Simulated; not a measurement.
# PH2+ (triplet): correlated methods under varied settings at angle H2–P1–H3 = 89.0°

What do other methods and options give for PH2+ (triplet) at this geometry, and how long do they take?

Method: the settings change from run to run; program: unnamed code, Gaussian basis.

19 further runs of the same task are left out: 10 that didn't finish, 9 set aside as unsound or not needed.

### Step 1. The geometry

The geometry derives from a PBE0/def2-TZVP stationary point (not a proven minimum). One angle is set to the value named; bond lengths are kept.

3 atoms, charge 1, spin multiplicity 3.

Atoms are counted from 1 here; the program's logs count them from 0.

Bond lengths: P1–H2 1.416 Å, P1–H3 1.416 Å. Angles: H2–P1–H3 89.0°.

Geometry (Å):

```
P     0.00000   -0.06172    0.00000
H     0.00000    0.94826   -0.99250
H     0.00000    0.94826    0.99250
```

### Step 2. CASSCF(6,6)/6-31G

Contents of in.yaml:

```yaml
crystal:
  periodic: [false, false, false]
  atoms:
    - {symbol: P, position_ang: [0.000000, -0.061716, 0.000000]}
    - {symbol: H, position_ang: [0.000000, 0.948262, -0.992503]}
    - {symbol: H, position_ang: [0.000000, 0.948262, 0.992503]}
basis:
  gaussian: {orbitals: 6-31G}
total_charge: 1
magnetization: {spin_polarized: false, initial_magnetization: 2}
correlation: {active_space: {window: {electrons: 6, orbitals: 6}}}
```

Run with:

```console
> dft run in.yaml --threads 1 --pin off --events-out ev --progress --plain --max-ram 2393MiB
```

The program printed:

```text
Functional definition: HF
  name "HF"
  cite "Fock, Z. Phys. 61, 126 (1930) doi:10.1007/BF01340294"
  parent pbe
  exchange = exact_x
  correlation = 0
204 factors; integrals over basis functions are off by at most 2.5e-4 eV
mean field evaluation 1: about -9290.8604 eV, gradient 6.2e0 eV
mean field evaluation 2: about -9290.8638 eV, gradient 6.2e0 eV
mean field evaluation 4: about -9291.1733 eV, gradient 2.2e-1 eV
mean field evaluation 8: about -9291.1743 eV, gradient 1.1e-6 eV
mean field -9291.17434278 eV, -341.4443593129 hartree, gradient 1.8e-6 eV, S^2 2.000000; 0 other end points of the search recorded, 0 dependent functions left out
reference -9291.17434278 eV, -341.4443593129 hartree; 9, 7 occupied and 8, 10 virtual orbitals, 204 factors
state -9292.31487445 eV, -341.4862730787 hartree
Total energy: -9292.31487445 eV, -341.4862730787 hartree
```

Wall time 0.18 s (1 thread of Arm Neoverse V1, shared host).

From the report: 400 determinants; active occupations 1.98, 1.95, 1.00, 1.00, 0.04, 0.03.

### Step 3. HF/STO-3G

Changes to in.yaml since step 2:

```diff
@@ -7,5 +7,7 @@
 basis:
-  gaussian: {orbitals: 6-31G}
+  gaussian: {orbitals: STO-3G}
 total_charge: 1
 magnetization: {spin_polarized: false, initial_magnetization: 2}
-correlation: {active_space: {window: {electrons: 6, orbitals: 6}}}
+hamiltonian: {xc: hf}
+accuracy: high
+output: {forces: true, orbitals: {seedname: orbitals}}
```

Same command.

The program printed, shortened:

```text
Functional definition: HF
  name "HF"
  cite "Fock, Z. Phys. 61, 126 (1930) doi:10.1007/BF01340294"
  parent pbe
[...]
163 factors; integrals over basis functions are off by at most 8.2e-9 eV
[...]
mean field -9190.63368431 eV, -337.7495582630 hartree, gradient 2.7e-8 eV, S^2 2.000000; 0 other end points of the search recorded, 0 dependent functions left out
[...]
reference -9190.63368431 eV, -337.7495582630 hartree; 9, 7 occupied and 2, 4 virtual orbitals, 163 factors
Total energy: -9190.63368431 eV, -337.7495582630 hartree
Atom 0 at     0.000000    -0.061716     0.000000 Å, force    -0.000000     3.642444    -0.000000 eV/Å
Atom 1 at     0.000000     0.948262    -0.992503 Å, force    -0.000000    -1.821222    -1.085399 eV/Å
Atom 2 at     0.000000     0.948262     0.992503 Å, force     0.000000    -1.821222     1.085399 eV/Å
Dipole moment:     0.000000    -0.014751     0.000000 e Å
```

Run time: 0.09 s. Hardware: 1 thread of Arm Neoverse V1, shared host.

### Step 4. NEVPT2(4,6)/6-31G

Contents of in.yaml:

```yaml
crystal:
  periodic: [false, false, false]
  atoms:
    - {symbol: P, position_ang: [0.000000, -0.061716, 0.000000]}
    - {symbol: H, position_ang: [0.000000, 0.948262, -0.992503]}
    - {symbol: H, position_ang: [0.000000, 0.948262, 0.992503]}
basis:
  gaussian: {orbitals: 6-31G}
total_charge: 1
magnetization: {spin_polarized: false, initial_magnetization: 2}
correlation: {method: sc_nevpt2, electrons: valence, active_space: {window: {electrons: 4, orbitals: 6}, states: [{multiplicity: 3, weights: [1, 1, 1, 1]}], root: 3}}
```

Same command.

The program printed, shortened:

```text
Functional definition: HF
  name "HF"
  cite "Fock, Z. Phys. 61, 126 (1930) doi:10.1007/BF01340294"
  parent pbe
[...]
333 factors; integrals over basis functions are off by at most 4.0e-8 eV
[...]
mean field -9291.17439724 eV, -341.4443613143 hartree, gradient 1.8e-6 eV, S^2 2.000000; 0 other end points of the search recorded, 0 dependent functions left out
reference -9291.17439724 eV, -341.4443613143 hartree; 9, 7 occupied and 8, 10 virtual orbitals, 333 factors
state -9291.57578500 eV, -341.4591120423 hartree
state -9288.35306070 eV, -341.3406791089 hartree
state -9285.56179033 eV, -341.2381018149 hartree
state -9284.27069928 eV, -341.1906550938 hartree
state -9291.57578500 eV, -341.4591120423 hartree; corrected -9292.38544437 eV, -341.4888664753 hartree
state -9288.35306070 eV, -341.3406791089 hartree; corrected -9289.19546864 eV, -341.3716370298 hartree
state -9285.56179033 eV, -341.2381018149 hartree; corrected -9286.52074143 eV, -341.2733426179 hartree
state -9284.27069928 eV, -341.1906550938 hartree; corrected -9285.06210002 eV, -341.2197385345 hartree
Total energy: -9285.06210002 eV, -341.2197385345 hartree
```

Run time: 0.78 s. Hardware: 1 thread of Arm Neoverse V1, shared host.


### Step 5. NEVPT2(2,4)/6-31G*

Contents of in.yaml:

```yaml
crystal:
  periodic: [false, false, false]
  atoms:
    - {symbol: P, position_ang: [0.000000, -0.061716, 0.000000]}
    - {symbol: H, position_ang: [0.000000, 0.948262, -0.992503]}
    - {symbol: H, position_ang: [0.000000, 0.948262, 0.992503]}
basis:
  gaussian: {orbitals: "6-31G*", point_charges: [{charge: 0.50, position_ang: [4.522, 0.221, -0.435]}]}
total_charge: 1
magnetization: {spin_polarized: false, initial_magnetization: 2}
correlation: {method: sc_nevpt2, electrons: outside_noble_gas, active_space: {window: {electrons: 2, orbitals: 4}}}
output: {forces: true}
```

Same command.

The program printed, shortened:

```text
Functional definition: HF
  name "HF"
  cite "Fock, Z. Phys. 61, 126 (1930) doi:10.1007/BF01340294"
  parent pbe
[...]
229 factors; integrals over basis functions are off by at most 7.1e-4 eV
[...]
mean field -9290.53467965 eV, -341.4208521266 hartree, gradient 3.1e-6 eV, S^2 2.000000; 0 other end points of the search recorded, 0 dependent functions left out
reference -9290.53467965 eV, -341.4208521266 hartree; 9, 7 occupied and 14, 16 virtual orbitals, 229 factors
state -9290.63108218 eV, -341.4243948543 hartree
state -9290.63108218 eV, -341.4243948543 hartree; corrected -9292.41775090 eV, -341.4900537185 hartree
[...]
Total energy: -9292.41775090 eV, -341.4900537185 hartree
Atom 0 at     0.000000    -0.061716     0.000000 Å, force    -0.263860     2.573554     0.024883 eV/Å
Atom 1 at     0.000000     0.948262    -0.992503 Å, force    -0.030342    -1.290399    -1.217555 eV/Å
Atom 2 at     0.000000     0.948262     0.992503 Å, force    -0.023467    -1.290997     1.221721 eV/Å
Dipole moment:    -0.035740     0.070924     0.004531 e Å
```

It took 0.27 s on 1 thread of Arm Neoverse V1, shared host.

From the report: 16 determinants; active occupations 1.00, 1.00, 0.00, 0.00.

### Step 6. NEVPT4(SD)(4,3)/cc-pVDZ

Contents of in.yaml:

```yaml
crystal:
  periodic: [false, false, false]
  atoms:
    - {symbol: P, position_ang: [0.000000, -0.061716, 0.000000]}
    - {symbol: H, position_ang: [0.000000, 0.948262, -0.992503]}
    - {symbol: H, position_ang: [0.000000, 0.948262, 0.992503]}
basis:
  gaussian: {orbitals: cc-pVDZ}
total_charge: 1
magnetization: {spin_polarized: false, initial_magnetization: 2}
correlation: {method: fic_nevpt4_sd, electrons: outside_noble_gas, active_space: {window: {electrons: 4, orbitals: 3}}}
```

Same command.

The program printed:

```text
Functional definition: HF
  name "HF"
  cite "Fock, Z. Phys. 61, 126 (1930) doi:10.1007/BF01340294"
  parent pbe
  exchange = exact_x
  correlation = 0
280 factors; integrals over basis functions are off by at most 1.4e-3 eV
mean field evaluation 1: about -9292.1867 eV, gradient 7.6e0 eV
mean field evaluation 2: about -9292.1890 eV, gradient 7.6e0 eV
mean field evaluation 4: about -9292.6919 eV, gradient 7.9e-1 eV
mean field evaluation 8: about -9292.7002 eV, gradient 9.2e-4 eV
mean field -9292.70017565 eV, -341.5004326367 hartree, gradient 2.3e-6 eV, S^2 2.000000; 0 other end points of the search recorded, 0 dependent functions left out
reference -9292.70017565 eV, -341.5004326367 hartree; 9, 7 occupied and 19, 21 virtual orbitals, 280 factors
state -9292.70017565 eV, -341.5004326367 hartree
state -9292.70017565 eV, -341.5004326367 hartree; corrected -9295.59619319 eV, -341.6068593184 hartree
WARN: 1 active orbitals are nearly empty or full. The corrections depend on them more than the energy does, and are more stable in an active space without them
Total energy: -9295.59619319 eV, -341.6068593184 hartree
```

Run time: 0.33 s. Hardware: 1 thread of Arm Neoverse V1, shared host.

From the report: 2 determinants; active occupations 2.00, 1.00, 1.00. The report marks this result as in doubt.

### Step 7. MP2 on UHF/cc-pVDZ

Contents of in.yaml:

```yaml
crystal:
  periodic: [false, false, false]
  atoms:
    - {symbol: P, position_ang: [0.000000, -0.061716, 0.000000]}
    - {symbol: H, position_ang: [0.000000, 0.948262, -0.992503]}
    - {symbol: H, position_ang: [0.000000, 0.948262, 0.992503]}
basis:
  gaussian: {orbitals: cc-pVDZ, fitting: {mean_field: def2-universal-jkfit}}
total_charge: 1
magnetization: {spin_polarized: true, initial_magnetization: 2}
hamiltonian: {pseudopotentials: {relativity: none}}
correlation: {method: mp2, electrons: outside_noble_gas}
```

Launched as before.

The program printed:

```text
Functional definition: HF
  name "HF"
  cite "Fock, Z. Phys. 61, 126 (1930) doi:10.1007/BF01340294"
  parent pbe
  exchange = exact_x
  correlation = 0
164 factors; integrals over basis functions are off by at most 4.2e-1 eV
mean field evaluation 1: about -9292.2338 eV, gradient 6.9e0 eV
mean field evaluation 2: about -9292.6735 eV, gradient 2.3e0 eV
mean field evaluation 4: about -9292.7624 eV, gradient 2.7e-1 eV
mean field -9292.76468534 eV, -341.5028033242 hartree, gradient 8.6e-7 eV, S^2 2.005190; 0 other end points of the search recorded, 0 dependent functions left out
5 core orbitals not correlated: weight in the atoms' cores, before any rotation towards them, 1.000 or more for the frozen orbitals, at most 0.000 for the correlated occupied ones
reference -9292.76468534 eV, -341.5028033242 hartree; 4, 2 occupied and 19, 21 virtual orbitals, 164 factors
second order -2.22189532 eV of doubles, -0.00000000 eV of singles
Total energy: -9294.98658066 eV, -341.5844564710 hartree
```

Run time: 0.09 s. Hardware: 1 thread of Arm Neoverse V1, shared host.

From the report: ⟨S²⟩ of the determinant 2.005 (pure triplet: 2.00).

### Step 8. CCSD(T)/cc-pVDZ

Contents of in.yaml:

```yaml
crystal:
  periodic: [false, false, false]
  atoms:
    - {symbol: P, position_ang: [0.000000, -0.061716, 0.000000]}
    - {symbol: H, position_ang: [0.000000, 0.948262, -0.992503]}
    - {symbol: H, position_ang: [0.000000, 0.948262, 0.992503]}
basis:
  gaussian: {orbitals: cc-pVDZ}
total_charge: 1
magnetization: {spin_polarized: false, initial_magnetization: 2}
hamiltonian: {xc: {name: B3LYP}}
correlation: {method: ccsd_t, electrons: all}
scf: {lower_state_search: full}
```

The command is unchanged.

The program printed, shortened:

```text
Functional definition: B3LYP
  name "B3LYP"
  cite "Stephens, Devlin, Chabalowski & Frisch, J. Phys. Chem. 98, 11623 (1994) doi:10.1021/j100096a001"
  cite "Becke, Phys. Rev. A 38, 3098 (1988) doi:10.1103/PhysRevA.38.3098"
  cite "Lee, Yang & Parr, Phys. Rev. B 37, 785 (1988) doi:10.1103/PhysRevB.37.785"
  cite "Vosko, Wilk & Nusair, Can. J. Phys. 58, 1200 (1980) doi:10.1139/p80-159"
[...]
280 factors; integrals over basis functions are off by at most 1.4e-3 eV
[...]
mean field -9309.30056830 eV, -342.1104858144 hartree, gradient 5.2e-6 eV, S^2 2.000000; 5 other end points of the search recorded, 0 dependent functions left out
reference -9292.49756411 eV, -341.4929868001 hartree; 9, 7 occupied and 19, 21 virtual orbitals, 280 factors
second order -2.57198028 eV of doubles, -0.18466146 eV of singles
cycle   1  -3.15263354 eV  change   -4.0e-1 eV  update   4.4e-2
[...]
cycle   9  -3.29759553 eV  change   -2.3e-6 eV  update   7.8e-6
perturbative correction -0.07307094 eV, -0.0026853075 hartree
Total energy: -9295.86823058 eV, -341.6168565081 hartree
```

Run time: 1.9 s. Hardware: 1 thread of Arm Neoverse V1, shared host.

From the report: correlation -3.3707 eV; T1 0.012; largest double amplitude 0.06. The orbitals are Kohn-Sham ones, so correlation energy and T1 don't compare with those on Hartree-Fock orbitals.

### Step 9. BCCD(T)/def2-mTZVP

Contents of in.yaml:

```yaml
crystal:
  periodic: [false, false, false]
  atoms:
    - {symbol: P, position_ang: [0.000000, -0.061716, 0.000000]}
    - {symbol: H, position_ang: [0.000000, 0.948262, -0.992503]}
    - {symbol: H, position_ang: [0.000000, 0.948262, 0.992503]}
basis:
  gaussian: {orbitals: def2-mTZVP}
total_charge: 1
magnetization: {spin_polarized: false, initial_magnetization: 2}
hamiltonian: {xc: {name: r2SCAN}, pseudopotentials: {relativity: scalar}}
correlation: {method: bccd_t, electrons: outside_noble_gas}
output: {forces: true}
```

Launched as before.

The program printed, shortened:

```text
Functional definition: r2SCAN
  name "r2SCAN"
  cite "Furness, Kaplan, Ning, Perdew & Sun, J. Phys. Chem. Lett. 11, 8208 (2020) doi:10.1021/acs.jpclett.0c02405"
  cite "Furness, Kaplan, Ning, Perdew & Sun, J. Phys. Chem. Lett. 11, 9248 (2020) doi:10.1021/acs.jpclett.0c03077"
  parent r2scan
[...]
247 factors; integrals over basis functions are off by at most 7.4e-4 eV
[...]
mean field -9327.96968022 eV, -342.7965630232 hartree, gradient 3.3e-6 eV, S^2 2.000000; 0 other end points of the search recorded, 0 dependent functions left out
[...]
5 core orbitals not correlated: weight in the atoms' cores, before any rotation towards them, 1.000 or more for the frozen orbitals, at most 0.000 for the correlated occupied ones
reference -9312.35058439 eV, -342.2225718383 hartree; 4, 2 occupied and 19, 21 virtual orbitals, 247 factors
second order -2.01031290 eV of doubles, -0.11029000 eV of singles
cycle   1  -2.47840847 eV  change   -3.6e-1 eV  update   4.8e-2
[...]
cycle  10  -2.63911027 eV  change   -9.8e-7 eV  update   1.9e-6
perturbative correction -0.06037772 eV, -0.0022188402 hartree
[...]
Total energy: -9315.05007238 eV, -342.3217761921 hartree
Relativity: scalar
Atom 0 at     0.000000    -0.061716     0.000000 Å, force     0.000000     1.961320    -0.000000 eV/Å
Atom 1 at     0.000000     0.948262    -0.992503 Å, force    -0.000000    -0.980660    -1.433522 eV/Å
Atom 2 at     0.000000     0.948262     0.992503 Å, force     0.000000    -0.980660     1.433522 eV/Å
Dipole moment:    -0.000000     0.081654     0.000000 e Å
```

Run time: 2.4 s. Hardware: 1 thread of Arm Neoverse V1, shared host.

From the report: correlation -2.6995 eV; largest double amplitude 0.06.

### Step 10. CCSD/cc-pVDZ

Contents of in.yaml:

```yaml
crystal:
  periodic: [false, false, false]
  atoms:
    - {symbol: P, position_ang: [0.000000, -0.061716, 0.000000]}
    - {symbol: H, position_ang: [0.000000, 0.948262, -0.992503]}
    - {symbol: H, position_ang: [0.000000, 0.948262, 0.992503]}
basis:
  gaussian: {orbitals: cc-pVDZ}
total_charge: 1
magnetization: {spin_polarized: false, initial_magnetization: 2}
hamiltonian: {xc: {name: r2SCAN}}
correlation: {method: ccsd, electrons: outside_noble_gas}
output: {forces: true}
```

Launched as before.

The program printed, shortened:

```text
Functional definition: r2SCAN
  name "r2SCAN"
  cite "Furness, Kaplan, Ning, Perdew & Sun, J. Phys. Chem. Lett. 11, 8208 (2020) doi:10.1021/acs.jpclett.0c02405"
  cite "Furness, Kaplan, Ning, Perdew & Sun, J. Phys. Chem. Lett. 11, 9248 (2020) doi:10.1021/acs.jpclett.0c03077"
  parent r2scan
[...]
280 factors; integrals over basis functions are off by at most 1.4e-3 eV
[...]
mean field -9308.06547310 eV, -342.0650969029 hartree, gradient 1.1e-6 eV, S^2 2.000000; 0 other end points of the search recorded, 0 dependent functions left out
5 core orbitals not correlated: weight in the atoms' cores, before any rotation towards them, 1.000 or more for the frozen orbitals, at most 0.000 for the correlated occupied ones
reference -9292.55199598 eV, -341.4949871343 hartree; 4, 2 occupied and 19, 21 virtual orbitals, 280 factors
second order -2.34929183 eV of doubles, -0.12034204 eV of singles
cycle   1  -2.88652332 eV  change   -4.2e-1 eV  update   4.5e-2
[...]
cycle  10  -3.03383107 eV  change   -4.3e-7 eV  update   1.8e-6
[...]
Total energy: -9295.58582705 eV, -341.6064783697 hartree
Atom 0 at     0.000000    -0.061716     0.000000 Å, force    -0.000000     1.788802     0.000000 eV/Å
Atom 1 at     0.000000     0.948262    -0.992503 Å, force    -0.000000    -0.894401    -1.516101 eV/Å
Atom 2 at     0.000000     0.948262     0.992503 Å, force    -0.000000    -0.894401     1.516101 eV/Å
Dipole moment:     0.000000     0.079613    -0.000000 e Å
```

Run time: 2.3 s. Hardware: 1 thread of Arm Neoverse V1, shared host.

From the report: correlation -3.0338 eV; T1 0.016; largest double amplitude 0.06. The orbitals are Kohn-Sham ones, so correlation energy and T1 don't compare with those on Hartree-Fock orbitals.

### Step 11. The runs in one table


```tsv
level	correlated	functions	energy (eV)	from FCI (meV)	time
CASSCF(6,6)/6-31G		17	-9292.3149		0.18 s
HF/STO-3G		11	-9190.6337		0.09 s
NEVPT2(4,6)/6-31G (excited root 3 of an average)	valence	17	-9285.0621		0.78 s
NEVPT2(2,4)/6-31G* (beside a point charge)	outside noble gas	23	-9292.4178		0.27 s
NEVPT4(SD)(4,3)/cc-pVDZ †	outside noble gas	28	-9295.5962	109.0	0.33 s
MP2 on UHF/cc-pVDZ	outside noble gas	28	-9294.9866		0.09 s
CCSD(T)/cc-pVDZ (on B3LYP orbitals)	all	28	-9295.8682		1.9 s
BCCD(T)/def2-mTZVP (on r2SCAN orbitals, relativity set)	outside noble gas	28	-9315.0501		2.4 s
CCSD/cc-pVDZ (on r2SCAN orbitals)	outside noble gas	28	-9295.5858	119.4	2.3 s
```

### Step 12. Outcome

| quantity | value |
| --- | --- |
| runs | 9 |
| quickest | HF/STO-3G, 0.09 s |
| slowest | BCCD(T)/def2-mTZVP (on r2SCAN orbitals, relativity set), 2.4 s |

In words: Total energies in different bases, with other cores or another treatment of relativity can't be set against each other. BCCD(T)/def2-mTZVP (on r2SCAN orbitals, relativity set) took 26 times as long as HF/STO-3G; the jobs differ in more than the method. Among the correlated runs with a miss given, it spans +109 to +119 meV. Cores frozen from Kohn-Sham orbitals shift the total energy.
